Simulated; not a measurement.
**LiS− (triplet): correlated methods under varied settings**

Aim: run LiS− (triplet) at one geometry under a spread of methods and options, and see what each costs and gives.

The runs use an electronic-structure code, Gaussian basis; the settings change from run to run.

35 further runs of the same task are left out: 13 for a known fault of the program, 9 that didn't finish, 13 set aside as unsound or not needed.

## Step 1: What is computed

The geometry is a PBE0/def2-TZVPD stationary point (not a proven minimum).

2 atoms, charge -1, spin multiplicity 3.

Atoms are counted from 1 here; the program's logs count them from 0.

Bond lengths: S1–Li2 2.269 Å.

## Step 2: NEVPT4(SD)(4,7)/def2-mTZVP

in.yaml

```yaml
crystal:
  periodic: [false, false, false]
  atoms:
    - {symbol: S, position_ang: [0.000000, 0.000000, 0.000000]}
    - {symbol: Li, position_ang: [0.000000, 0.000000, 2.269100]}
basis:
  gaussian: {orbitals: def2-mTZVP}
total_charge: -1
magnetization: {spin_polarized: false, initial_magnetization: 2}
correlation: {method: fic_nevpt4_sd, electrons: outside_noble_gas, active_space: {window: {electrons: 4, orbitals: 7}, states: [{multiplicity: 3, weights: [0.5, 1, 1]}, {multiplicity: 5, weights: [1]}]}}
```

The run is started by

```
dft run in.yaml --threads 1 --pin off --events-out ev --progress --plain --max-ram 2393MiB
```

Output:

```text
Functional definition: HF
  name "HF"
  cite "Fock, Z. Phys. 61, 126 (1930) doi:10.1007/BF01340294"
  parent pbe
  exchange = exact_x
  correlation = 0
427 factors; integrals over basis functions are off by at most 2.3e-7 eV
mean field evaluation 1: about -11019.7655 eV, gradient 1.2e1 eV
mean field evaluation 2: about -11019.8506 eV, gradient 1.1e1 eV
mean field evaluation 4: about -11020.5846 eV, gradient 8.6e-1 eV
mean field evaluation 8: about -11020.6021 eV, gradient 1.9e-1 eV
mean field evaluation 16: about -11020.6030 eV, gradient 2.8e-6 eV
mean field evaluation 32: about -11020.0118 eV, gradient 1.9e-4 eV
mean field evaluation 64: about -11020.6017 eV, gradient 2.7e-1 eV
mean field -11020.60298649 eV, -404.9996897204 hartree, gradient 2.8e-6 eV, S^2 2.000000; 9 other end points of the search recorded, 0 dependent functions left out
reference -11020.60298649 eV, -404.9996897204 hartree; 11, 9 occupied and 19, 21 virtual orbitals, 427 factors
state -11020.72275969 eV, -405.0040913045 hartree
state -11020.70825903 eV, -405.0035584148 hartree
state -11017.51032284 eV, -404.8860364277 hartree
state -11020.72275969 eV, -405.0040913045 hartree; corrected -11024.19102253 eV, -405.1315476129 hartree
state -11020.70825903 eV, -405.0035584148 hartree; corrected -11024.19146114 eV, -405.1315637316 hartree
state -11017.51032284 eV, -404.8860364277 hartree; corrected -11020.79717512 eV, -405.0068260210 hartree
state -11014.64956859 eV, -404.7809056480 hartree
state -11014.64956859 eV, -404.7809056480 hartree; corrected -11017.86234378 eV, -404.8989729585 hartree
Total energy: -11021.41328323 eV, -405.0294675764 hartree
```

It took 15 s on 1 thread of Intel Xeon at 2.50GHz, shared host.

From the report: 220 determinants; active occupations (of the averaged states) 1.27, 1.26, 1.14, 0.30, 0.02, 0.01, 0.01.

## Step 3: BCCD(T)/def2-SVPD

in.yaml

```yaml
crystal:
  periodic: [false, false, false]
  atoms:
    - {symbol: S, position_ang: [0.000000, 0.000000, 0.000000]}
    - {symbol: Li, position_ang: [0.000000, 0.000000, 2.269100]}
basis:
  gaussian: {orbitals: def2-SVPD}
total_charge: -1
magnetization: {spin_polarized: true, initial_magnetization: 2}
hamiltonian: {xc: {name: PBE0}}
correlation: {method: bccd_t, electrons: outside_noble_gas}
scf: {lower_state_search: light}
```

Same command.

Output:

```text
Functional definition: PBE0
  name "PBE0"
  cite "Adamo & Barone, J. Chem. Phys. 110, 6158 (1999) doi:10.1063/1.478522"
  cite "Perdew, Burke & Ernzerhof, Phys. Rev. Lett. 77, 3865 (1996) doi:10.1103/PhysRevLett.77.3865"
  parent pbe
  parameter a = 0.25
  parameter kappa = 0.804
  parameter beta = 0.06672455060314922
  exchange = (1 - a)*pbe_x(kappa = kappa, mu = beta*pi^2/3) + a*exact_x
  correlation = pbe_c(beta = beta)
412 factors; integrals over basis functions are off by at most 2.9e-4 eV
mean field evaluation 1: about -11028.0974 eV, gradient 2.0e1 eV
mean field evaluation 2: about -11028.1972 eV, gradient 2.0e1 eV
mean field evaluation 4: about -11032.5818 eV, gradient 3.1e0 eV
mean field evaluation 8: about -11032.7218 eV, gradient 2.2e-1 eV
mean field evaluation 16: about -11032.7228 eV, gradient 1.6e-4 eV
mean field evaluation 32: about -11032.5573 eV, gradient 1.7e0 eV
mean field evaluation 64: about -11032.7228 eV, gradient 3.1e-6 eV
mean field -11032.72278848 eV, -405.4450842286 hartree, gradient 3.1e-6 eV, S^2 2.003470; 6 other end points of the search recorded, 0 dependent functions left out
6 core orbitals not correlated: weight in the atoms' cores, before any rotation towards them, 1.000 or more for the frozen orbitals, at most 0.000 for the correlated occupied ones
reference -11017.57644830 eV, -404.8884664937 hartree; 5, 3 occupied and 28, 30 virtual orbitals, 412 factors
second order -3.35265890 eV of doubles, -0.05419536 eV of singles
cycle   1  -3.72907045 eV  change   -3.2e-1 eV  update   4.2e-2
cycle   2  -3.82042959 eV  change   -9.1e-2 eV  update   1.5e-2
cycle   3  -3.83438707 eV  change   -1.4e-2 eV  update   5.9e-3
cycle   4  -3.83478071 eV  change   -3.9e-4 eV  update   2.6e-3
cycle   5  -3.83457046 eV  change    2.1e-4 eV  update   1.3e-3
cycle   6  -3.83468295 eV  change   -1.1e-4 eV  update   4.9e-4
cycle   7  -3.83480109 eV  change   -1.2e-4 eV  update   2.2e-4
cycle   8  -3.83482427 eV  change   -2.3e-5 eV  update   9.4e-5
cycle   9  -3.83480240 eV  change    2.2e-5 eV  update   4.2e-5
cycle  10  -3.83480240 eV  change    1.6e-9 eV  update   1.6e-5
cycle  11  -3.83480384 eV  change   -1.4e-6 eV  update   7.2e-6
perturbative correction -0.11008050 eV, -0.0040453838 hartree
Total energy: -11021.52133264 eV, -405.0334383191 hartree
```

Run time: 13 s. Hardware: 1 thread of Intel Xeon at 2.50GHz, shared host.

From the report: ⟨S²⟩ of the determinant 2.003 (pure triplet: 2.00); correlation -3.9449 eV; largest double amplitude 0.03.

## Step 4: CCSD(T) on ROHF/def2-TZVP

in.yaml

```yaml
crystal:
  periodic: [false, false, false]
  atoms:
    - {symbol: S, position_ang: [0.000000, 0.000000, 0.000000]}
    - {symbol: Li, position_ang: [0.000000, 0.000000, 2.269100]}
basis:
  gaussian: {orbitals: def2-TZVP}
total_charge: -1
magnetization: {spin_polarized: false, initial_magnetization: 2}
correlation: {method: ccsd_t, electrons: all, diis_vectors: 1}
output: {forces: true}
```

Same command.

Output:

```text
Functional definition: HF
  name "HF"
  cite "Fock, Z. Phys. 61, 126 (1930) doi:10.1007/BF01340294"
  parent pbe
  exchange = exact_x
  correlation = 0
365 factors; integrals over basis functions are off by at most 1.2e-3 eV
mean field evaluation 1: about -11019.9975 eV, gradient 1.3e1 eV
mean field evaluation 2: about -11020.0049 eV, gradient 1.3e1 eV
mean field evaluation 4: about -11020.9747 eV, gradient 1.1e0 eV
mean field evaluation 8: about -11020.9913 eV, gradient 4.6e-3 eV
mean field evaluation 16: about -11020.9853 eV, gradient 2.6e-1 eV
mean field evaluation 32: about -11020.4252 eV, gradient 2.8e-4 eV
mean field evaluation 64: about -11020.9838 eV, gradient 1.0e0 eV
mean field evaluation 96: about -11018.6203 eV, gradient 5.5e-1 eV
mean field evaluation 128: about -11017.4624 eV, gradient 3.6e-1 eV
mean field evaluation 160: about -11016.8064 eV, gradient 1.2e0 eV
mean field evaluation 192: about -11017.3463 eV, gradient 1.1e-2 eV
mean field evaluation 224: about -11017.4423 eV, gradient 3.0e-1 eV
mean field evaluation 256: about -11018.4640 eV, gradient 4.2e-1 eV
mean field evaluation 288: about -11016.7845 eV, gradient 6.5e-4 eV
mean field evaluation 320: about -11017.9511 eV, gradient 1.1e-2 eV
mean field evaluation 352: about -11020.4211 eV, gradient 1.1e-1 eV
mean field evaluation 384: about -11020.4252 eV, gradient 2.3e-6 eV
mean field -11020.99131604 eV, -405.0139605682 hartree, gradient 8.8e-6 eV, S^2 2.000000; 11 other end points of the search recorded, 0 dependent functions left out
mean field evaluation 416: about -11020.5714 eV, gradient 1.7e-4 eV
mean field evaluation 448: about -11020.5714 eV, gradient 3.1e-3 eV
determinant -11020.99131604 eV, -405.0139605682 hartree, with singles and doubles -11029.45577319 eV, -405.3250236309 hartree
determinant -11020.42518614 eV, -404.9931556781 hartree, with singles and doubles -11028.93064611 eV, -405.3057255670 hartree
determinant -11018.62333047 eV, -404.9269387037 hartree, with singles and doubles -11027.11318966 eV, -405.2389352742 hartree
determinant -11018.45034816 eV, -404.9205817209 hartree, with singles and doubles -11026.93990991 eV, -405.2325673609 hartree
determinant -11017.95112600 eV, -404.9022356451 hartree, with singles and doubles -11026.46460842 eV, -405.2151003532 hartree
determinant -11020.99131604 eV, -405.0139605682 hartree, with singles and doubles -11029.45577137 eV, -405.3250235643 hartree
determinant -11020.42518614 eV, -404.9931556781 hartree, with singles and doubles -11028.93087234 eV, -405.3057338805 hartree
reference -11020.99131604 eV, -405.0139605682 hartree; 11, 9 occupied and 40, 42 virtual orbitals, 365 factors
second order -7.72761131 eV of doubles, -0.08255158 eV of singles
cycle   1  -8.46445713 eV  change   -1.8e-6 eV  update   2.6e-6
cycle   2  -8.46445973 eV  change   -2.6e-6 eV  update   1.5e-6
cycle   3  -8.46445917 eV  change    5.6e-7 eV  update   5.2e-7
cycle   4  -8.46445895 eV  change    2.2e-7 eV  update   1.9e-7
perturbative correction -0.21555337 eV, -0.0079214402 hartree
the calculation of the forces begins
Total energy: -11029.67132835 eV, -405.3329451372 hartree
Atom 0 at     0.000000     0.000000     0.000000 Å, force    -0.000000    -0.000000    -0.038541 eV/Å
Atom 1 at     0.000000     0.000000     2.269100 Å, force    -0.000000    -0.000000     0.038541 eV/Å
Dipole moment:    -0.000000    -0.000000    -1.119681 e Å
```

Wall time 65 s (1 thread of Intel Xeon at 2.50GHz, shared host).

From the report: correlation -8.6800 eV; T1 0.010; largest double amplitude 0.04.

## Step 5: BCCD on ROHF/aug-cc-pVDZ

in.yaml

```yaml
crystal:
  periodic: [false, false, false]
  atoms:
    - {symbol: S, position_ang: [0.000000, 0.000000, 0.000000]}
    - {symbol: Li, position_ang: [0.000000, 0.000000, 2.269100]}
basis:
  gaussian: {orbitals: aug-cc-pVDZ}
total_charge: -1
magnetization: {spin_polarized: false, initial_magnetization: 2}
correlation: {method: bccd, electrons: outside_noble_gas, diis_vectors: 2}
output: {forces: true}
```

Launched as before.

Output:

```text
Functional definition: HF
  name "HF"
  cite "Fock, Z. Phys. 61, 126 (1930) doi:10.1007/BF01340294"
  parent pbe
  exchange = exact_x
  correlation = 0
478 factors; integrals over basis functions are off by at most 6.2e-4 eV
mean field evaluation 1: about -11019.6005 eV, gradient 1.4e1 eV
mean field evaluation 2: about -11019.6124 eV, gradient 1.4e1 eV
mean field evaluation 4: about -11021.1232 eV, gradient 1.3e0 eV
mean field evaluation 8: about -11021.1788 eV, gradient 1.8e-1 eV
mean field evaluation 16: about -11021.1799 eV, gradient 1.3e-6 eV
mean field evaluation 32: about -11020.4673 eV, gradient 3.4e0 eV
mean field evaluation 64: about -11020.6193 eV, gradient 4.2e-1 eV
mean field evaluation 96: about -11020.5650 eV, gradient 1.4e-1 eV
mean field evaluation 128: about -11021.1094 eV, gradient 1.8e0 eV
mean field evaluation 160: about -11021.1773 eV, gradient 6.0e-1 eV
mean field evaluation 192: about -11020.3231 eV, gradient 5.1e-2 eV
mean field evaluation 224: about -11020.2936 eV, gradient 9.7e-4 eV
mean field evaluation 256: about -11020.5044 eV, gradient 1.6e0 eV
mean field evaluation 288: about -11019.8202 eV, gradient 4.2e-2 eV
mean field evaluation 320: about -11019.5381 eV, gradient 1.7e-1 eV
mean field evaluation 352: about -11019.3661 eV, gradient 1.2e-3 eV
mean field evaluation 384: about -11019.5798 eV, gradient 2.3e0 eV
mean field evaluation 416: about -11018.7033 eV, gradient 1.4e-1 eV
mean field evaluation 448: about -11017.1926 eV, gradient 1.4e-2 eV
mean field evaluation 480: about -11021.1799 eV, gradient 9.0e-3 eV
mean field evaluation 512: about -11020.5654 eV, gradient 5.5e-2 eV
mean field evaluation 544: about -11020.7246 eV, gradient 1.9e0 eV
mean field evaluation 576: about -11020.3234 eV, gradient 1.1e-3 eV
mean field evaluation 608: about -11020.3404 eV, gradient 1.3e0 eV
mean field evaluation 640: about -11020.1974 eV, gradient 8.3e-2 eV
mean field evaluation 672: about -11019.1164 eV, gradient 4.1e-1 eV
mean field evaluation 704: about -11019.5399 eV, gradient 5.7e-2 eV
mean field evaluation 736: about -11019.4482 eV, gradient 4.3e-3 eV
mean field evaluation 768: about -11019.3661 eV, gradient 4.3e-4 eV
mean field -11021.17990083 eV, -405.0208909316 hartree, gradient 1.3e-6 eV, S^2 2.000000; 24 other end points of the search recorded, 0 dependent functions left out
mean field evaluation 800: about -11020.3055 eV, gradient 3.3e0 eV
mean field evaluation 832: about -11020.4004 eV, gradient 5.2e-4 eV
mean field evaluation 864: about -11019.7112 eV, gradient 4.1e0 eV
mean field evaluation 896: about -11021.0696 eV, gradient 1.2e0 eV
determinant -11021.17990083 eV, -405.0208909316 hartree, with singles and doubles -11025.11247182 eV, -405.1654102497 hartree
determinant -11020.56583420 eV, -404.9983243989 hartree, with singles and doubles -11024.55511790 eV, -405.1449278711 hartree
determinant -11020.32336962 eV, -404.9894139902 hartree, with singles and doubles -11024.22112297 eV, -405.1326537836 hartree
determinant -11020.29363072 eV, -404.9883211057 hartree, with singles and doubles -11024.19011194 eV, -405.1315141492 hartree
determinant -11020.19757618 eV, -404.9847911666 hartree, with singles and doubles -11024.11936958 eV, -405.1289144155 hartree
determinant -11019.81988740 eV, -404.9709113596 hartree, with singles and doubles -11023.75855586 eV, -405.1156547560 hartree
determinant -11019.54039723 eV, -404.9606402855 hartree, with singles and doubles -11023.50261900 eV, -405.1062492497 hartree
determinant -11019.48173880 eV, -404.9584846278 hartree, with singles and doubles -11023.46075875 eV, -405.1047109142 hartree
determinant -11019.44820378 eV, -404.9572522387 hartree, with singles and doubles -11023.42362167 eV, -405.1033461513 hartree
determinant -11019.36611660 eV, -404.9542355904 hartree, with singles and doubles -11023.34038545 eV, -405.1002872768 hartree
determinant -11019.08138359 eV, -404.9437718455 hartree, with singles and doubles -11023.06749645 eV, -405.0902587911 hartree
determinant -11018.70376138 eV, -404.9298944852 hartree, with singles and doubles -11022.73922399 eV, -405.0781950007 hartree
determinant -11017.88536994 eV, -404.8998191543 hartree, with singles and doubles -11021.80594343 eV, -405.0438975726 hartree
determinant -11021.17990083 eV, -405.0208909316 hartree, with singles and doubles -11025.12235249 eV, -405.1657733576 hartree
determinant -11020.56583420 eV, -404.9983243989 hartree, with singles and doubles -11024.56632609 eV, -405.1453397645 hartree
determinant -11020.32336962 eV, -404.9894139902 hartree, with singles and doubles -11024.22665214 eV, -405.1328569770 hartree
determinant -11020.29363072 eV, -404.9883211057 hartree, with singles and doubles -11024.19535117 eV, -405.1317066876 hartree
determinant -11020.19757618 eV, -404.9847911666 hartree, with singles and doubles -11024.12566533 eV, -405.1291457803 hartree
determinant -11019.81988740 eV, -404.9709113596 hartree, with singles and doubles -11023.76757302 eV, -405.1159861305 hartree
6 core orbitals not correlated: weight in the atoms' cores, before any rotation towards them, 1.000 or more for the frozen orbitals, at most 0.000 for the correlated occupied ones
reference -11021.17990083 eV, -405.0208909316 hartree; 5, 3 occupied and 39, 41 virtual orbitals, 478 factors
second order -3.39231576 eV of doubles, -0.06941317 eV of singles
cycle   1  -3.94283979 eV  change   -3.9e-4 eV  update   3.5e-3
cycle   2  -3.94278591 eV  change    5.4e-5 eV  update   8.1e-4
cycle   3  -3.94258578 eV  change    2.0e-4 eV  update   5.0e-4
cycle   4  -3.94245036 eV  change    1.4e-4 eV  update   2.4e-4
cycle   5  -3.94244951 eV  change    8.4e-7 eV  update   1.3e-4
cycle   6  -3.94245379 eV  change   -4.3e-6 eV  update   7.7e-5
cycle   7  -3.94246767 eV  change   -1.4e-5 eV  update   3.3e-5
cycle   8  -3.94248030 eV  change   -1.3e-5 eV  update   1.6e-5
cycle   9  -3.94248466 eV  change   -4.4e-6 eV  update   8.7e-6
cycle  10  -3.94248586 eV  change   -1.2e-6 eV  update   4.7e-6
cycle  11  -3.94248640 eV  change   -5.4e-7 eV  update   3.0e-6
cycle  12  -3.94248654 eV  change   -1.3e-7 eV  update   1.9e-6
cycle  13  -3.94248643 eV  change    1.0e-7 eV  update   1.1e-6
cycle  14  -3.94248634 eV  change    9.3e-8 eV  update   7.5e-7
cycle  15  -3.94248629 eV  change    4.9e-8 eV  update   4.3e-7
cycle  16  -3.94248619 eV  change    9.7e-8 eV  update   2.5e-7
the calculation of the forces begins
Total energy: -11025.12238703 eV, -405.1657746269 hartree
Atom 0 at     0.000000     0.000000     0.000000 Å, force    -0.000000     0.000000    -0.233952 eV/Å
Atom 1 at     0.000000     0.000000     2.269100 Å, force    -0.000000     0.000000     0.233952 eV/Å
Dipole moment:    -0.000000     0.000000    -1.733162 e Å
```

Wall time 55 s (1 thread of Intel Xeon at 2.50GHz, shared host).

From the report: correlation -3.9425 eV; largest double amplitude 0.03.

(Continued in part 2 of 2.)
